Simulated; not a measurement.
# N₂H₃ (quartet): one geometry, many settings at distance N1–H4 along a hydrogen transfer = 1.338 Å

Aim: run N₂H₃ (quartet) at one geometry under a spread of methods and options, and see what each costs and gives.

Computed with an electronic-structure code, Gaussian basis. Level: the settings change from run to run.

7 further runs of the same task are left out: 6 that didn't finish, 1 set aside as unsound or not needed.

## 1. What is computed

The geometry derives from fragments relaxed apart (PBE0/def2-TZVP) and kept rigid, so it is no stationary point. A hydrogen atom is moved between rigid fragments.

5 atoms, charge 0, spin multiplicity 4.

Atoms are counted from 1 here; the program's logs count them from 0.

Bond lengths: N1–H2 1.012 Å, N1–H3 1.012 Å, H4–N5 1.285 Å. Angles: H2–N1–H3 107.1°.

## 2. HF/cc-pVDZ

The input, in.yaml:

```yaml
crystal:
  periodic: [false, false, false]
  atoms:
    - {symbol: N, position_ang: [-1.207870, -0.018366, -0.028586]}
    - {symbol: H, position_ang: [-1.505149, 0.949467, -0.028586]}
    - {symbol: H, position_ang: [-1.505149, -0.420665, 0.851673]}
    - {symbol: H, position_ang: [0.130130, -0.018366, -0.028587]}
    - {symbol: N, position_ang: [1.415130, -0.018365, -0.028587]}
basis:
  gaussian: {orbitals: cc-pVDZ}
magnetization: {spin_polarized: false, initial_magnetization: 3}
hamiltonian: {xc: hf}
output: {forces: true, orbitals: {seedname: orbitals}}
```

Command:

```console
> dft run in.yaml --threads 1 --pin off --events-out ev --progress --plain --max-ram 2393MiB
```

The program printed:

```text
Functional definition: HF
  name "HF"
  cite "Fock, Z. Phys. 61, 126 (1930) doi:10.1007/BF01340294"
  parent pbe
  exchange = exact_x
  correlation = 0
404 factors; integrals over basis functions are off by at most 1.2e-3 eV
mean field evaluation 1: about -3004.4168 eV, gradient 2.6e1 eV
mean field evaluation 2: about -3004.4435 eV, gradient 2.6e1 eV
mean field evaluation 4: about -3006.4444 eV, gradient 2.9e0 eV
mean field evaluation 8: about -3006.5339 eV, gradient 1.0e0 eV
mean field evaluation 16: about -3006.6056 eV, gradient 4.8e-3 eV
mean field evaluation 32: about -3005.7182 eV, gradient 2.8e0 eV
mean field -3006.60564837 eV, -110.4907196271 hartree, gradient 5.3e-5 eV, S^2 3.750000; 0 other end points of the search recorded, 0 dependent functions left out
the calculation of the forces begins
reference -3006.60564837 eV, -110.4907196271 hartree; 10, 7 occupied and 33, 36 virtual orbitals, 404 factors
Total energy: -3006.60564837 eV, -110.4907196271 hartree
Atom 0 at    -1.207870    -0.018366    -0.028586 Å, force     3.621036    -0.314612    -0.489699 eV/Å
Atom 1 at    -1.505149     0.949467    -0.028586 Å, force     0.315480    -0.034052     0.185575 eV/Å
Atom 2 at    -1.505149    -0.420665     0.851673 Å, force     0.315480     0.182938     0.046166 eV/Å
Atom 3 at     0.130130    -0.018366    -0.028587 Å, force    -6.423887     0.164999     0.256827 eV/Å
Atom 4 at     1.415130    -0.018365    -0.028587 Å, force     2.171891     0.000727     0.001131 eV/Å
Dipole moment:     0.190101     0.174017     0.270859 e Å
```

Wall time 0.51 s (1 thread of Intel Xeon Platinum 8259CL at 2.50GHz, shared host).

## 3. HF/6-31G

in.yaml, as its differences from that of step 2:

```diff
@@ -9,5 +9,5 @@
 basis:
-  gaussian: {orbitals: cc-pVDZ}
+  gaussian: {orbitals: 6-31G, fitting: {mean_field: def2-universal-jkfit}}
 magnetization: {spin_polarized: false, initial_magnetization: 3}
 hamiltonian: {xc: hf}
-output: {forces: true, orbitals: {seedname: orbitals}}
+output: {orbitals: {seedname: orbitals}}
```

The command is unchanged.

The program printed:

```text
Functional definition: HF
  name "HF"
  cite "Fock, Z. Phys. 61, 126 (1930) doi:10.1007/BF01340294"
  parent pbe
  exchange = exact_x
  correlation = 0
208 factors; integrals over basis functions are off by at most 2.5e-2 eV
mean field evaluation 1: about -3003.4404 eV, gradient 2.4e1 eV
mean field evaluation 2: about -3003.9128 eV, gradient 2.1e1 eV
mean field evaluation 4: about -3005.2826 eV, gradient 1.2e0 eV
mean field evaluation 8: about -3005.4134 eV, gradient 2.2e-1 eV
mean field evaluation 16: about -3004.8322 eV, gradient 1.8e0 eV
mean field evaluation 32: about -3005.2828 eV, gradient 1.2e0 eV
mean field -3005.41486064 eV, -110.4469589850 hartree, gradient 1.8e-5 eV, S^2 3.750000; 0 other end points of the search recorded, 0 dependent functions left out
reference -3005.41486064 eV, -110.4469589850 hartree; 10, 7 occupied and 14, 17 virtual orbitals, 208 factors
Total energy: -3005.41486064 eV, -110.4469589850 hartree
```

Wall time 0.18 s (1 thread of Intel Xeon Platinum 8259CL at 2.50GHz, shared host).

## 4. CCSDT on UHF/STO-3G

in.yaml, as its differences from that of step 3:

```diff
@@ -9,5 +9,5 @@
 basis:
-  gaussian: {orbitals: 6-31G, fitting: {mean_field: def2-universal-jkfit}}
-magnetization: {spin_polarized: false, initial_magnetization: 3}
-hamiltonian: {xc: hf}
-output: {orbitals: {seedname: orbitals}}
+  gaussian: {orbitals: STO-3G}
+magnetization: {spin_polarized: true, initial_magnetization: 3}
+correlation: {method: ccsdt, electrons: outside_noble_gas}
+output: {forces: true}
```

Launched as before.

The program printed:

```text
Functional definition: HF
  name "HF"
  cite "Fock, Z. Phys. 61, 126 (1930) doi:10.1007/BF01340294"
  parent pbe
  exchange = exact_x
  correlation = 0
199 factors; integrals over basis functions are off by at most 4.4e-8 eV
mean field evaluation 1: about -2967.6517 eV, gradient 8.8e0 eV
mean field evaluation 2: about -2967.7088 eV, gradient 8.8e0 eV
mean field evaluation 4: about -2968.5210 eV, gradient 1.9e0 eV
mean field evaluation 8: about -2968.5977 eV, gradient 6.2e-2 eV
mean field evaluation 16: about -2968.4578 eV, gradient 1.9e0 eV
mean field evaluation 32: about -2965.5412 eV, gradient 7.0e-2 eV
mean field -2968.59532454 eV, -109.0938659907 hartree, gradient 7.6e-6 eV, S^2 3.828694; 1 other end points of the search recorded, 0 dependent functions left out
determinant -2968.59532454 eV, -109.0938659907 hartree, with singles and doubles -2970.80987458 eV, -109.1752492037 hartree
determinant -2965.54120606 eV, -108.9816292065 hartree, with singles and doubles -2967.79329510 eV, -109.0643919525 hartree
2 core orbitals not correlated: weight in the atoms' cores, before any rotation towards them, 1.000 or more for the frozen orbitals, at most 0.000 for the correlated occupied ones
reference -2968.59532454 eV, -109.0938659907 hartree; 8, 5 occupied and 3, 6 virtual orbitals, 199 factors
second order -1.46207205 eV of doubles, -0.00000000 eV of singles
cycle   1  -1.86816918 eV  change   -4.1e-1 eV  update   5.7e-2
cycle   2  -2.17965713 eV  change   -3.1e-1 eV  update   3.1e-2
cycle   3  -2.22560732 eV  change   -4.6e-2 eV  update   1.1e-2
cycle   4  -2.23111769 eV  change   -5.5e-3 eV  update   4.8e-3
cycle   5  -2.23307650 eV  change   -2.0e-3 eV  update   2.8e-3
cycle   6  -2.23371477 eV  change   -6.4e-4 eV  update   1.8e-3
cycle   7  -2.23417643 eV  change   -4.6e-4 eV  update   1.1e-3
cycle   8  -2.23465568 eV  change   -4.8e-4 eV  update   5.0e-4
cycle   9  -2.23462914 eV  change    2.7e-5 eV  update   2.4e-4
cycle  10  -2.23449149 eV  change    1.4e-4 eV  update   9.0e-5
cycle  11  -2.23446492 eV  change    2.7e-5 eV  update   4.4e-5
cycle  12  -2.23446047 eV  change    4.5e-6 eV  update   2.0e-5
cycle  13  -2.23448279 eV  change   -2.2e-5 eV  update   1.0e-5
cycle  14  -2.23448692 eV  change   -4.1e-6 eV  update   4.8e-6
cycle  15  -2.23448424 eV  change    2.7e-6 eV  update   2.4e-6
cycle  16  -2.23448203 eV  change    2.2e-6 eV  update   1.0e-6
cycle  17  -2.23448096 eV  change    1.1e-6 eV  update   5.3e-7
the calculation of the forces begins
Total energy: -2970.82980550 eV, -109.1759816513 hartree
Atom 0 at    -1.207870    -0.018366    -0.028586 Å, force     3.332063    -2.612818    -4.066880 eV/Å
Atom 1 at    -1.505149     0.949467    -0.028586 Å, force    -0.536600     2.950173     0.697556 eV/Å
Atom 2 at    -1.505149    -0.420665     0.851673 Å, force    -0.536598    -0.591861     2.973181 eV/Å
Atom 3 at     0.130130    -0.018366    -0.028587 Å, force    -3.657104     0.210082     0.326998 eV/Å
Atom 4 at     1.415130    -0.018365    -0.028587 Å, force     1.398239     0.044424     0.069145 eV/Å
Dipole moment:    -0.028201     0.178207     0.277381 e Å
```

It took 2.5 s on 1 thread of Intel Xeon Platinum 8259CL at 2.50GHz, shared host.

From the report: ⟨S²⟩ of the determinant 3.829 (pure quartet: 3.75); correlation -2.2345 eV; T1 0.017; largest double amplitude 0.07.

## 5. CCSDT(Q)/B/STO-3G

in.yaml, as its differences from that of step 4:

```diff
@@ -10,4 +10,4 @@
   gaussian: {orbitals: STO-3G}
-magnetization: {spin_polarized: true, initial_magnetization: 3}
-correlation: {method: ccsdt, electrons: outside_noble_gas}
-output: {forces: true}
+magnetization: {spin_polarized: false, initial_magnetization: 3}
+hamiltonian: {xc: {name: r2SCAN}}
+correlation: {method: ccsdt_q_b, electrons: valence}
```

The command is unchanged.

The program printed:

```text
Functional definition: r2SCAN
  name "r2SCAN"
  cite "Furness, Kaplan, Ning, Perdew & Sun, J. Phys. Chem. Lett. 11, 8208 (2020) doi:10.1021/acs.jpclett.0c02405"
  cite "Furness, Kaplan, Ning, Perdew & Sun, J. Phys. Chem. Lett. 11, 9248 (2020) doi:10.1021/acs.jpclett.0c03077"
  parent r2scan
  parameter k0 = 0.174
  parameter k1 = 0.065
  parameter a1 = 4.9479
  exchange = r2scan_x(k0 = k0, k1 = k1, a1 = a1)
  correlation = r2scan_c
199 factors; integrals over basis functions are off by at most 4.4e-8 eV
mean field evaluation 1: about -2982.0592 eV, gradient 1.2e1 eV
mean field evaluation 2: about -2982.0168 eV, gradient 1.2e1 eV
mean field evaluation 4: about -2981.1477 eV, gradient 1.3e1 eV
mean field evaluation 8: about -2982.4932 eV, gradient 1.6e0 eV
mean field evaluation 16: about -2982.5170 eV, gradient 2.3e-4 eV
mean field evaluation 32: about -2978.3866 eV, gradient 9.5e0 eV
mean field -2982.51700904 eV, -109.6054784594 hartree, gradient 1.3e-6 eV, S^2 3.750000; 2 other end points of the search recorded, 0 dependent functions left out
2 core orbitals not correlated: weight in the atoms' cores, before any rotation towards them, 1.000 or more for the frozen orbitals, at most 0.000 for the correlated occupied ones
reference -2967.71136051 eV, -109.0613809118 hartree; 8, 5 occupied and 3, 6 virtual orbitals, 199 factors
second order -1.93572540 eV of doubles, -0.37986373 eV of singles
cycle   1  -2.68903171 eV  change   -5.6e-1 eV  update   6.4e-2
cycle   2  -3.07226052 eV  change   -3.8e-1 eV  update   3.1e-2
cycle   3  -3.09608457 eV  change   -2.4e-2 eV  update   1.1e-2
cycle   4  -3.11048376 eV  change   -1.4e-2 eV  update   7.6e-3
cycle   5  -3.11407248 eV  change   -3.6e-3 eV  update   4.0e-3
cycle   6  -3.11176161 eV  change    2.3e-3 eV  update   1.8e-3
cycle   7  -3.11240089 eV  change   -6.4e-4 eV  update   9.3e-4
cycle   8  -3.11247736 eV  change   -7.6e-5 eV  update   4.0e-4
cycle   9  -3.11209416 eV  change    3.8e-4 eV  update   2.0e-4
cycle  10  -3.11207611 eV  change    1.8e-5 eV  update   9.1e-5
cycle  11  -3.11207644 eV  change   -3.2e-7 eV  update   4.7e-5
cycle  12  -3.11208213 eV  change   -5.7e-6 eV  update   1.6e-5
cycle  13  -3.11208504 eV  change   -2.9e-6 eV  update   8.0e-6
cycle  14  -3.11208080 eV  change    4.2e-6 eV  update   3.3e-6
cycle  15  -3.11207907 eV  change    1.7e-6 eV  update   1.9e-6
cycle  16  -3.11207829 eV  change    7.8e-7 eV  update   8.8e-7
perturbative correction -0.00246806 eV, -0.0000906995 hartree
WARN: these amplitudes may be one of several solutions (largest doubles amplitude 0.09, level shift 2.84 eV)
Total energy: -2970.82590686 eV, -109.1758383790 hartree
```

It took 7.5 s on 1 thread of Intel Xeon Platinum 8259CL at 2.50GHz, shared host.

From the report: correlation -3.1145 eV; T1 0.038; largest double amplitude 0.09. The orbitals are Kohn-Sham ones, so correlation energy and T1 don't compare with those on Hartree-Fock orbitals. The report flags that the cluster equations may have other roots.

## 6. The runs in one table

Where basis and cores are those of an earlier UCCSDT(Q)/cc-pVDZ run (-3015.7104 eV), and the state is the same kind, the miss against it is given. † marks a result that the program doubts.

```tsv
level	correlated	functions	energy (eV)	from UCCSDT(Q) (meV)	time
HF/cc-pVDZ		43	-3006.6056	9104.7	0.51 s
HF/6-31G		24	-3005.4149		0.18 s
CCSDT on UHF/STO-3G	outside noble gas	13	-2970.8298		2.5 s
CCSDT(Q)/B/STO-3G (on r2SCAN orbitals) †	valence	13	-2970.8259		7.5 s
```

## 7. Results

```
quantity                                            value
    runs                                                4
quickest                                 HF/6-31G, 0.18 s
 slowest  CCSDT(Q)/B/STO-3G (on r2SCAN orbitals) †, 7.5 s
```

What this shows: Total energies in different bases, with other cores or another treatment of relativity can't be set against each other. CCSDT(Q)/B/STO-3G (on r2SCAN orbitals) † took 42 times as long as HF/6-31G; the jobs differ in more than the method. Hartree-Fock, CASSCF and CASCI lack dynamic correlation by design.
